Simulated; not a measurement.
# Si2+ (quartet): from Hartree-Fock to the top rungs at distance Si1–Si2 = 2.054 Å, cc-pVDZ, part 2 of 2

Gaussian basis; cc-pVDZ, core rule «outside noble gas», up to 10 orbitals frozen. Earlier steps stand in the parts before.

**9. CISDTQ**

in.yaml

```yaml
crystal:
  periodic: [false, false, false]
  atoms:
    - {symbol: Si, position_ang: [0.000000, 0.000000, 0.000000]}
    - {symbol: Si, position_ang: [0.000000, 0.000000, 2.054000]}
basis:
  gaussian: {orbitals: cc-pVDZ}
total_charge: 1
magnetization: {spin_polarized: false, initial_magnetization: 3}
correlation: {active_space: {ras: {orbitals: [2, 3, 21], electrons: 7, max_holes: 4, max_particles: 4}, fixed_orbitals: true}}
```

The run is started by

```console
> dft run in.yaml --threads 1 --pin off --events-out ev --progress --plain --max-ram 2393MiB
```

Output:

```text
Functional definition: HF
  name "HF"
  cite "Fock, Z. Phys. 61, 126 (1930) doi:10.1007/BF01340294"
  parent pbe
  exchange = exact_x
  correlation = 0
370 factors; integrals over basis functions are off by at most 9.8e-4 eV
mean field evaluation 1: about -15713.5776 eV, gradient 4.8e0 eV
mean field evaluation 2: about -15713.8626 eV, gradient 5.0e0 eV
mean field evaluation 4: about -15714.0413 eV, gradient 3.0e-1 eV
mean field evaluation 8: about -15714.0453 eV, gradient 1.1e-2 eV
mean field evaluation 16: about -15713.8007 eV, gradient 1.7e0 eV
mean field -15714.04526915 eV, -577.4805122790 hartree, gradient 1.5e-6 eV, S^2 3.750000; 2 other end points of the search recorded, 0 dependent functions left out
reference -15714.04526915 eV, -577.4805122790 hartree; 15, 12 occupied and 21, 24 virtual orbitals, 370 factors
state -15718.20071963 eV, -577.6332222671 hartree
Total energy: -15718.20071963 eV, -577.6332222671 hartree
```

It took 40 s on 1 thread of Arm Neoverse V2, shared host.

From the report: 318,966 determinants.

**10. CASSCF and MRCISD+Q, 5 electrons in 5 orbitals**

Changes to in.yaml since step 9:

```diff
@@ -9,2 +9,2 @@
 magnetization: {spin_polarized: false, initial_magnetization: 3}
-correlation: {active_space: {ras: {orbitals: [2, 3, 21], electrons: 7, max_holes: 4, max_particles: 4}, fixed_orbitals: true}}
+correlation: {method: fic_mrcisd_q, electrons: outside_noble_gas, active_space: {window: {electrons: 5, orbitals: 5}}}
```

Same command.

Output, cut to the lines that bear on the results:

```text
Functional definition: HF
  name "HF"
  cite "Fock, Z. Phys. 61, 126 (1930) doi:10.1007/BF01340294"
  parent pbe
[...]
370 factors; integrals over basis functions are off by at most 9.8e-4 eV
[...]
mean field -15714.04526915 eV, -577.4805122790 hartree, gradient 1.5e-6 eV, S^2 3.750000; 2 other end points of the search recorded, 0 dependent functions left out
reference -15714.04526915 eV, -577.4805122790 hartree; 15, 12 occupied and 21, 24 virtual orbitals, 370 factors
state -15714.57689318 eV, -577.5000491017 hartree
contracted CI cycle   1: correlation 0.00000000 eV, 0.0000000000 hartree, residual 1.07e1 eV
contracted CI cycle   2: correlation -3.10283662 eV, -0.1140271426 hartree, residual 2.11e0 eV
contracted CI cycle   3: correlation -3.22801072 eV, -0.1186272060 hartree, residual 5.89e-1 eV
contracted CI cycle   4: correlation -3.23820012 eV, -0.1190016595 hartree, residual 1.92e-1 eV
contracted CI cycle   5: correlation -3.23926618 eV, -0.1190408365 hartree, residual 6.10e-2 eV
contracted CI cycle   6: correlation -3.23937358 eV, -0.1190447834 hartree, residual 1.87e-2 eV
contracted CI cycle   7: correlation -3.23938312 eV, -0.1190451339 hartree, residual 5.59e-3 eV
contracted CI cycle   8: correlation -3.23938396 eV, -0.1190451647 hartree, residual 1.65e-3 eV
contracted CI cycle   9: correlation -3.23938404 eV, -0.1190451676 hartree, residual 4.80e-4 eV
state -15714.57689318 eV, -577.5000491017 hartree; corrected -15718.16280872 eV, -577.6318290672 hartree
Total energy: -15718.16280872 eV, -577.6318290672 hartree
```

It took 1.8 s on 1 thread of Arm Neoverse V2, shared host.

From the report: 12 determinants; active occupations 1.93, 1.03, 1.00, 0.97, 0.07.

**11. CASSCF and NEVPT2, 5 electrons in 5 orbitals**

Changes to in.yaml since step 10:

```diff
@@ -9,2 +9,2 @@
 magnetization: {spin_polarized: false, initial_magnetization: 3}
-correlation: {method: fic_mrcisd_q, electrons: outside_noble_gas, active_space: {window: {electrons: 5, orbitals: 5}}}
+correlation: {method: sc_nevpt2, electrons: outside_noble_gas, active_space: {window: {electrons: 5, orbitals: 5}}}
```

Launched as before.

Output:

```text
Functional definition: HF
  name "HF"
  cite "Fock, Z. Phys. 61, 126 (1930) doi:10.1007/BF01340294"
  parent pbe
  exchange = exact_x
  correlation = 0
370 factors; integrals over basis functions are off by at most 9.8e-4 eV
mean field evaluation 1: about -15713.5776 eV, gradient 4.8e0 eV
mean field evaluation 2: about -15713.8626 eV, gradient 5.0e0 eV
mean field evaluation 4: about -15714.0413 eV, gradient 3.0e-1 eV
mean field evaluation 8: about -15714.0453 eV, gradient 1.1e-2 eV
mean field evaluation 16: about -15713.8007 eV, gradient 1.7e0 eV
mean field -15714.04526915 eV, -577.4805122790 hartree, gradient 1.5e-6 eV, S^2 3.750000; 2 other end points of the search recorded, 0 dependent functions left out
reference -15714.04526915 eV, -577.4805122790 hartree; 15, 12 occupied and 21, 24 virtual orbitals, 370 factors
state -15714.57689318 eV, -577.5000491017 hartree
state -15714.57689318 eV, -577.5000491017 hartree; corrected -15717.25125849 eV, -577.5983302139 hartree
Total energy: -15717.25125849 eV, -577.5983302139 hartree
```

Run time: 1.4 s. Hardware: 1 thread of Arm Neoverse V2, shared host.

From the report: 12 determinants; active occupations 1.93, 1.03, 1.00, 0.97, 0.07.

**12. CASSCF and MRCISD+Q, 7 electrons in 8 orbitals**

Changes to in.yaml since step 11:

```diff
@@ -9,2 +9,2 @@
 magnetization: {spin_polarized: false, initial_magnetization: 3}
-correlation: {method: sc_nevpt2, electrons: outside_noble_gas, active_space: {window: {electrons: 5, orbitals: 5}}}
+correlation: {method: fic_mrcisd_q, electrons: outside_noble_gas, active_space: {window: {electrons: 7, orbitals: 8}, shells: [{species: Si, l: s, shell: 3}, {species: Si, l: p, shell: 3}]}}
```

Launched as before.

Output, cut to the lines that bear on the results:

```text
Functional definition: HF
  name "HF"
  cite "Fock, Z. Phys. 61, 126 (1930) doi:10.1007/BF01340294"
  parent pbe
[...]
668 factors; integrals over basis functions are off by at most 7.7e-8 eV
[...]
mean field -15714.04533209 eV, -577.4805145918 hartree, gradient 1.5e-6 eV, S^2 3.750000; 2 other end points of the search recorded, 0 dependent functions left out
reference -15714.04533209 eV, -577.4805145918 hartree; 15, 12 occupied and 21, 24 virtual orbitals, 668 factors
state -15715.77103308 eV, -577.5439329334 hartree
contracted CI cycle   1: correlation 0.00000000 eV, 0.0000000000 hartree, residual 9.25e0 eV
contracted CI cycle   2: correlation -2.22280689 eV, -0.0816866466 hartree, residual 1.92e0 eV
contracted CI cycle   3: correlation -2.30011048 eV, -0.0845275012 hartree, residual 3.59e-1 eV
contracted CI cycle   4: correlation -2.30288064 eV, -0.0846293027 hartree, residual 6.39e-2 eV
contracted CI cycle   5: correlation -2.30296658 eV, -0.0846324606 hartree, residual 1.29e-2 eV
contracted CI cycle   6: correlation -2.30297022 eV, -0.0846325945 hartree, residual 2.67e-3 eV
contracted CI cycle   7: correlation -2.30297037 eV, -0.0846326001 hartree, residual 6.03e-4 eV
state -15715.77103308 eV, -577.5439329334 hartree; corrected -15718.22818250 eV, -577.6342315092 hartree
Total energy: -15718.22818250 eV, -577.6342315092 hartree
Checks for a lower state left out: starts, orbital_swaps
```

Wall time 1.8 s (1 thread of Arm Neoverse V2, shared host).

From the report: 200 determinants; active occupations 1.98, 1.91, 1.02, 0.98, 0.98, 0.05, 0.05, 0.02.

**13. CASSCF and NEVPT2, 7 electrons in 8 orbitals**

in.yaml

```yaml
crystal:
  periodic: [false, false, false]
  atoms:
    - {symbol: Si, position_ang: [0.000000, 0.000000, 0.000000]}
    - {symbol: Si, position_ang: [0.000000, 0.000000, 2.054000]}
basis:
  gaussian: {orbitals: cc-pVDZ}
total_charge: 1
magnetization: {spin_polarized: false, initial_magnetization: 3}
correlation: {method: sc_nevpt2, electrons: outside_noble_gas, active_space: {window: {electrons: 7, orbitals: 8}, shells: [{species: Si, l: s, shell: 3}, {species: Si, l: p, shell: 3}]}}
```

The command is unchanged.

Output:

```text
Functional definition: HF
  name "HF"
  cite "Fock, Z. Phys. 61, 126 (1930) doi:10.1007/BF01340294"
  parent pbe
  exchange = exact_x
  correlation = 0
668 factors; integrals over basis functions are off by at most 7.7e-8 eV
mean field evaluation 1: about -15713.5760 eV, gradient 4.8e0 eV
mean field evaluation 2: about -15713.8626 eV, gradient 5.0e0 eV
mean field evaluation 4: about -15714.0414 eV, gradient 3.0e-1 eV
mean field evaluation 8: about -15714.0453 eV, gradient 1.1e-2 eV
mean field evaluation 16: about -15713.7983 eV, gradient 1.7e0 eV
mean field -15714.04533209 eV, -577.4805145918 hartree, gradient 1.5e-6 eV, S^2 3.750000; 2 other end points of the search recorded, 0 dependent functions left out
reference -15714.04533209 eV, -577.4805145918 hartree; 15, 12 occupied and 21, 24 virtual orbitals, 668 factors
state -15715.77103308 eV, -577.5439329334 hartree
state -15715.77103308 eV, -577.5439329334 hartree; corrected -15717.63057760 eV, -577.6122699341 hartree
Total energy: -15717.63057760 eV, -577.6122699341 hartree
Checks for a lower state left out: starts, orbital_swaps
```

Run time: 1.1 s. Hardware: 1 thread of Arm Neoverse V2, shared host.

From the report: 200 determinants; active occupations 1.98, 1.91, 1.02, 0.98, 0.98, 0.05, 0.05, 0.02.

**14. Full CI**

in.yaml

```yaml
crystal:
  periodic: [false, false, false]
  atoms:
    - {symbol: Si, position_ang: [0.000000, 0.000000, 0.000000]}
    - {symbol: Si, position_ang: [0.000000, 0.000000, 2.054000]}
basis:
  gaussian: {orbitals: cc-pVDZ}
total_charge: 1
magnetization: {spin_polarized: false, initial_magnetization: 3}
correlation: {method: fci, electrons: outside_noble_gas}
```

The command is unchanged.

Output:

```text
Functional definition: HF
  name "HF"
  cite "Fock, Z. Phys. 61, 126 (1930) doi:10.1007/BF01340294"
  parent pbe
  exchange = exact_x
  correlation = 0
668 factors; integrals over basis functions are off by at most 7.7e-8 eV
mean field evaluation 1: about -15713.5760 eV, gradient 4.8e0 eV
mean field evaluation 2: about -15713.8626 eV, gradient 5.0e0 eV
mean field evaluation 4: about -15714.0414 eV, gradient 3.0e-1 eV
mean field evaluation 8: about -15714.0453 eV, gradient 1.1e-2 eV
mean field evaluation 16: about -15713.7983 eV, gradient 1.7e0 eV
mean field -15714.04533209 eV, -577.4805145918 hartree, gradient 1.5e-6 eV, S^2 3.750000; 2 other end points of the search recorded, 0 dependent functions left out
mean field evaluation 32: about -15713.5453 eV, gradient 4.5e0 eV
10 core orbitals not correlated: weight in the atoms' cores, before any rotation towards them, 1.000 or more for the frozen orbitals, at most 0.000 for the correlated occupied ones
reference -15714.04533209 eV, -577.4805145918 hartree; 5, 2 occupied and 21, 24 virtual orbitals, 668 factors
state -15718.20742455 eV, -577.6334686686 hartree
Total energy: -15718.20742455 eV, -577.6334686686 hartree
```

Run time: 2.1 min. Hardware: 1 thread of Arm Neoverse V2, shared host; peak memory 0.6 GiB.

From the report: 2,676,090 determinants, symmetry B1g.

**15. Natural occupations**

Natural occupations of the FCI state about the gap (report; correlated orbitals 1 to 10): 1.945, 1.873, 1.004, 0.969, 0.969, 0.060, 0.060, 0.029, 0.014, 0.014. The count of effectively unpaired electrons, Σ n²(2 − n)², is 3.10; a single determinant of this spin has 3.

**16. All levels against the top one**

The yardstick is full CI for this spin, exact in this basis with these frozen cores. Rows without a time come out of other runs: HF, MP2 and CCSD of CCSD(T), CCSDT of CCSDT(Q), CASSCF and MRCISD of the multireference runs. The times of RCCSD(T), UCCSD(T) include forces.

Differences are taken before rounding.

| method | energy from the lowest RHF (meV) | from FCI (meV) | time |
| --- | --- | --- | --- |
| RHF | 0.0 | +4162.2 |  |
| UHF | -52.5 | +4109.6 |  |
| RMP2 | -3142.2 | +1020.0 |  |
| UMP2 | -3108.7 | +1053.5 |  |
| CISD | -3781.5 | +380.6 | 1.4 s |
| RCCSD | -3908.7 | +253.5 |  |
| UCCSD | -3911.8 | +250.4 |  |
| RCCSD(T) | -4101.1 | +61.0 | 1.5 s |
| UCCSD(T) | -4101.6 | +60.5 | 1.4 s |
| BCCD(T) | -4101.3 | +60.9 | 1 s |
| RCCSDT | -4146.1 | +16.0 |  |
| UCCSDT | -4146.7 | +15.5 |  |
| CISDTQ | -4155.5 | +6.7 | 40 s |
| RCCSDT(Q) | -4159.5 | +2.7 | 3.7 s |
| UCCSDT(Q) | -4159.9 | +2.2 | 3.5 s |
| CASSCF pair | -531.6 | +3630.5 |  |
| NEVPT2 pair | -3206.0 | +956.2 | 1.4 s |
| MRCISD pair | -3771.0 | +391.1 |  |
| MRCISD+Q pair | -4117.5 | +44.6 | 1.8 s |
| CASSCF valence | -1725.8 | +2436.4 |  |
| NEVPT2 valence | -3585.3 | +576.8 | 1.1 s |
| MRCISD valence | -4028.7 | +133.4 |  |
| MRCISD+Q valence | -4182.9 | -20.8 | 1.8 s |
| FCI | -4162.2 | 0 | 2.1 min |

Among the levels timed on like hardware and quicker than the yardstick, those that no quicker one beats, quickest first: BCCD(T) (1 s, +60.9 meV); UCCSD(T) (1.4 s, +60.5 meV); MRCISD+Q valence (1.8 s, -20.8 meV); UCCSDT(Q) (3.5 s, +2.2 meV).

**17. Outcome**

The summary covers parts 1 to 2.

| quantity | value |
| --- | --- |
| FCI below the RHF energy | -4.1622 eV |
| RMP2 from FCI | +1020.0 meV |
| UMP2 from FCI | +1053.5 meV |
| RCCSD from FCI | +253.5 meV |
| RCCSD(T) from FCI | +61.0 meV |
| UCCSD(T) from FCI | +60.5 meV |
| RCCSDT(Q) from FCI | +2.7 meV |
| UCCSDT(Q) from FCI | +2.2 meV |
| NEVPT2 pair from FCI | +956.2 meV |
| MRCISD+Q pair from FCI | +44.6 meV |
| NEVPT2 valence from FCI | +576.8 meV |
| levels within 1 kcal/mol (43 meV) | RCCSDT, UCCSDT, CISDTQ, RCCSDT(Q), UCCSDT(Q), MRCISD+Q valence |
| T1 diagnostic | 0.019 |
| effectively unpaired electrons | 3.10 |

What this shows: RCCSD(T) misses by +61.0 meV, 1.5 % of the correlation energy. MRCISD+Q valence falls below full CI: the +Q correction isn't variational, and the cores differ from full CI's. One determinant dominates. Of the multireference levels listed MRCISD+Q valence comes nearest in total energy (-20.8 meV), which doesn't show that its space is the better one. These misses are within one basis, not against nature; the frozen cores of restricted and unrestricted runs differ, which can shift their rows.

UCCSDT(Q) reaches 2.2 meV from the reference in 3.5 s, where FCI took 2.1 min; the quickest level in the cost chart, BCCD(T), takes 1 s and misses by 60.9 meV.
